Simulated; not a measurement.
# Computed properties of GeS

GeS:
```yaml
crystal:
  lattice:
    - [8.23731, 0.00000, 0.00000]
    - [0.00000, 3.64039, 0.00000]
    - [0.00000, 0.00000, 5.85896]
  atoms:
    - { symbol: Ge, position: [0.51983, 0.25000, 0.75822] }
    - { symbol: Ge, position: [0.01983, 0.25000, 0.74178] }
    - { symbol: Ge, position: [0.48017, 0.75000, 0.24178] }
    - { symbol: Ge, position: [0.98017, 0.75000, 0.25822] }
    - { symbol: S, position: [0.82694, 0.25000, 0.07875] }
    - { symbol: S, position: [0.32694, 0.25000, 0.42125] }
    - { symbol: S, position: [0.17306, 0.75000, 0.92125] }
    - { symbol: S, position: [0.67306, 0.75000, 0.57875] }
```

Space group Pnma (No. 62); conventional cell a = 8.237 Å, b = 3.640 Å, c = 5.859 Å, α = β = γ = 90.00°.

Method: the unnamed program at the PBE level (PAW). The cell and atoms are relaxed at this level. Other levels are named where they apply.

**Cell and energy**

```yaml
volume_per_atom: 21.96 Å³
density: 3.96 g/cm³
Formation energy from the elements (no fitted shifts): -0.24 eV/atom
```

**Electronic structure**

```yaml
band_gap: 0.80 eV (indirect)
valence_band_maximum: at Γ
conduction_band_minimum: on the Γ–Z line, 71 % of the way from Γ (k = 0.000, 0.000, 0.354 in fractions of the reciprocal vectors) (2 equivalent valleys)
smallest_direct_gap_on_the_standard_path: 1.13 eV
electron_effective_mass: 0.15, 0.17, 0.67 mₑ (principal values)
Electron effective mass with spin–orbit coupling: 0.15, 0.18, 0.67 mₑ (principal values)
hole_effective_mass: 0.38, 1.3, 11 mₑ (principal values)
Hole effective mass with spin–orbit coupling: 0.38, 1.3, 11 mₑ (principal values)
HSE06 gap on the PBE cell: 1.37 eV
Gap with spin–orbit coupling: 0.79 eV
Z2 indices of the occupied bands with spin–orbit coupling: 0;(000)
```

**Mechanics**

```yaml
Bulk modulus (Birch–Murnaghan fit): 17.3 GPa
Pressure derivative B′: 10.3
Elastic constants (relaxed ions, GPa): C11 = 23.0, C22 = 78.1, C33 = 30.8, C12 = 17.3, C13 = 8.9, C23 = 18.8, C44 = 25.5, C55 = 9.9, C66 = 19.2
mechanical_stability: stable (all eigenvalues of C positive)
hill_bulk_and_shear_moduli: 21.1 and 15.0 GPa
Young's modulus: 36.4 GPa
Poisson's ratio: 0.21
debye_temperature_from_the_elastic_constants: 229 K
```

**Phonons**

```yaml
Highest zone-centre frequency (without LO–TO term): 303 cm⁻¹
zone_centre_stability: no imaginary mode at Γ
```

**Charges**

```yaml
bader_charges: Ge +0.82, S -0.82 e
```

Measured values beside these (the calculation is for a static lattice, so differences also hold thermal and zero-point effects unless the basis says static lattice):

```tsv
quantity	measured	PBE	basis and source
gap (eV)	1.65	0.80 (0.79 with spin–orbit coupling); HSE06 1.37	room temperature; as given in M. J. van Setten, M. Giantomassi, X. Gonze et al., Physical review. B. (2017), arXiv:1709.07349
```

Symmetry was held in the PBE relaxation. The volume moved by 57 % from the start of the relaxation. The references are the lowest solids computed at this level, not always the standard phases. Spin–orbit coupling is left out wherever it is not named.

Potentials: the later of the program's two PAW sets.
